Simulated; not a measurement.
## Property card for WC

WC:
```
CELL_PARAMETERS angstrom
      2.88399     0.00000     0.00000
     -1.44200     2.49761     0.00000
      0.00000     0.00000     2.81218
ATOMIC_POSITIONS crystal
  W  0.00000 0.00000 0.00000
  C  0.66667 0.33333 0.50000
```

Space group P-6m2 (No. 187); conventional cell a = b = 2.8840 Å, c = 2.8122 Å, α = β = 90.00°, γ = 120.00°.

Method: the unnamed program at the LDA level (PAW). Structure relaxed to zero pressure with the same functional. Other levels are named where they apply.

Cell and energy:

```json
{
  "volume_per_atom": "10.13 Å³",
  "density": "16.06 g/cm³",
  "Formation energy from the elements (no fitted shifts)": "-0.25 eV/atom"
}
```

Electronic structure:

```json
{
  "electronic_character": "metallic (no gap)",
  "Density of states at the Fermi level": "0.15 states/eV per atom (mean over ±0.08 eV)"
}
```

Mechanics:

```json
{
  "Bulk modulus (Birch–Murnaghan fit)": "421 GPa",
  "Pressure derivative B′": "4.3",
  "Elastic constants (relaxed ions, GPa)": "C11 = 759, C12 = 256, C13 = 196, C33 = 1020, C44 = 330",
  "mechanical_stability": "stable (all eigenvalues of C positive)",
  "hill_bulk_and_shear_moduli": "424 and 304 GPa",
  "Young's modulus": "736 GPa",
  "Poisson's ratio": "0.21",
  "debye_temperature_from_the_elastic_constants": "662 K"
}
```

Phonons:

```json
{
 "highest_zone_centre_frequency": "630 cm⁻¹",
 "zone_centre_stability": "no imaginary mode at Γ"
}
```

Measured values beside these (the calculation is for a static lattice, so differences also hold thermal and zero-point effects unless the basis says static lattice):

| quantity | measured | LDA | basis and source |
|---|---|---|---|
| ΔH_f (eV/atom) | -0.21 | -0.25 | room temperature; 298 K; as given in Amanda Wang, Ryan Kingsbury, Matthew McDermott et al., Scientific Reports (2021), doi:10.1038/s41598-021-94550-5 |

The cell was relaxed with LDA under the symmetry of its start. The run is not spin-polarised. As this level gives no gap, shear constants depend on the k-mesh and smearing (Fermi–Dirac, 0.1 eV here). As this level gives no gap, phonon frequencies hold no LO–TO term and depend on the k-mesh and smearing (Fermi–Dirac, 0.1 eV here). The references are the lowest solids computed at this level, not always the standard phases. Spin–orbit coupling is left out wherever it is not named.

Potentials: the earlier of the program's two PAW sets. The files were generated under PBE; for other functionals the program regenerates the frozen cores, and for LDA and PBEsol the local potential too.
